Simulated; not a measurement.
RbMnF3:
```xyz
10
Lattice="0.0000 4.2250 4.2250 4.2250 0.0000 4.2250 4.2250 4.2250 0.0000" Properties=species:S:1:pos:R:3 pbc="T T T"
Rb     6.3375     6.3375     6.3375
Mn     0.0000     0.0000     0.0000
F      4.2250     2.1125     4.2250
F      6.3375     4.2250     4.2250
F      4.2250     4.2250     2.1125
Rb     2.1125     2.1125     2.1125
Mn     4.2250     4.2250     4.2250
F      4.2250     6.3375     4.2250
F      2.1125     4.2250     4.2250
F      4.2250     4.2250     6.3375
```
The run is spin-polarised.

This is the r²SCAN-relaxed structure.

### Question
All from DFT-r²SCAN with PAW potentials, unless another level is named. Estimate the magnetic order.

### Answer
antiferromagnetic.

### Question
Give the Bader charges.

### Answer
Rb +0.90, Mn +1.62, F -0.84 e.

Space group Pm-3m (cubic perovskite). A phase with this formula and space group has been measured at room temperature (as given in R. M. Dubrovin, A. C. Garcia-Castro, N. V. Siverin et al., Physical review. B. (2021), arXiv:2110.13026). The r²SCAN relaxation kept the symmetry of its start, as lowered by the spin order; its stability against distortions is not shown here. Spin order of the final state: antiferromagnetic, chosen from 4 collinear starts compared on coarse meshes (ties went to the first, and starts can fall back to one state), not a proven ground state. Other orbital occupations within this spin state were not tried. No Hubbard U is applied.

Potentials: the later of the program's two PAW sets.
